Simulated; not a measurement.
### Question
Fe (bcc (W type), space group No. 229) is relaxed with the unnamed program at the PBE+D3(BJ) level (PAW). What lattice parameters of the conventional cell result?

### Answer
a = 2.804 Å.

Measured, for comparison: a (Å) 2.853 [static lattice; 0 K; as given in Daniel Mejia-Rodriguez, S. B. Trickey, Physical review. B. (2018), arXiv:1807.09216] against 2.804. The calculation is for a static lattice.

Space group Im-3m (bcc (W type)). The PBE+D3(BJ) relaxation kept the symmetry of its start. Magnetic state: ferromagnetic, chosen from 3 collinear starts compared on coarse meshes (ties went to the first, and starts can fall back to one state), not a proven ground state. Textbook magnetic order: ferromagnetic. The pairwise dispersion correction was not fitted to metals.

Potentials: the earlier of the program's two PAW sets.
